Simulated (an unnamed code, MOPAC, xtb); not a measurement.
Spectroscopic constants of CN, multiplicity 2 (the spin of the measured ground state). The T1 diagnostic near the minimum is 0.088, so single-reference values are doubtful.

The constants come from a fifth-degree fit in 1/R (seven points, main isotopes). In def2 and cc sets the state is the lowest found near the PBE0 minimum, followed along R.

Run with the unnamed code (Gaussian basis) for Hartree–Fock, density functionals and correlated methods; MOPAC for PM6, PM7 (differences of heats of formation); xtb for the GFN methods.  The GFN methods have no spin term and hold the electronic entropy of 300 K.

```
level                 r_e (Å)  ω_e (cm⁻¹)  B_e (cm⁻¹)  ω_e x_e (cm⁻¹)  D_e (eV)  dipole (D)
--------------------  -------  ----------  ----------  --------------  --------  ----------
PM6                     1.131        2265        2.04             7.6         -           -
PM7                     1.138        2322        2.01             8.7         -           -
GFN1-xTB                1.139        2356        2.01              14         -           -
GFN2-xTB                1.136        2371        2.02              14         -           -
SVWN5/def2-TZVPP        1.167        2141        1.92              12      9.50        1.13
PBE/def2-TZVPP          1.174        2094        1.89              12      8.56        1.13
r2SCAN/def2-TZVPP       1.165        2149        1.92              13      7.72        1.43
B97M-V/def2-TZVPP       1.161        2171        1.94              13      7.68        1.35
B3LYP/def2-TZVPP        1.162        2155        1.93              13      7.77        1.37
PBE0/def2-TZVPP         1.160        2184        1.94              12      7.74        1.49
BHLYP/def2-TZVPP        1.146        2264        1.99              14      6.84        1.81
CAM-B3LYP/def2-TZVPP    1.156        2202        1.95              13      7.64        1.56
wB97X-V/def2-TZVPP      1.161        2189        1.93              12      7.59        1.51
wB97M-V/def2-TZVPP      1.159        2186        1.94              13      7.62        1.54
B2PLYP/def2-TZVPP       1.172        2079        1.90            -2.8      7.78           -
```

D_e counts from each atom's lowest state at the same level, without counterpoise or zero-point energy.

Cores are frozen in the correlated methods. The state that PM6, PM7 reach isn't checked; PM7 holds dispersion and hydrogen-bond terms.

Measured for the ground state: r_e 1.1718 Å [microwave values compiled in ACS Omega 2, 8373 (2017)]. ω_e 2068.6 cm-1, ω_e x_e 13.097 cm-1, B_e 1.8998 cm-1, α_e 0.017372 cm-1 [Irikura, J. Phys. Chem. Ref. Data 36, 389 (2007)]. D_0 7.735 ± 0.03 eV (a handbook's tabulated 298 K bond energy less 3RT/2; such tables hold older values) [Luo, bond dissociation energies, CRC Handbook]. dipole 1.45 D [compilation of Liu, Meijer and Pérez-Ríos].

The unnamed code is a program for electronic structure.
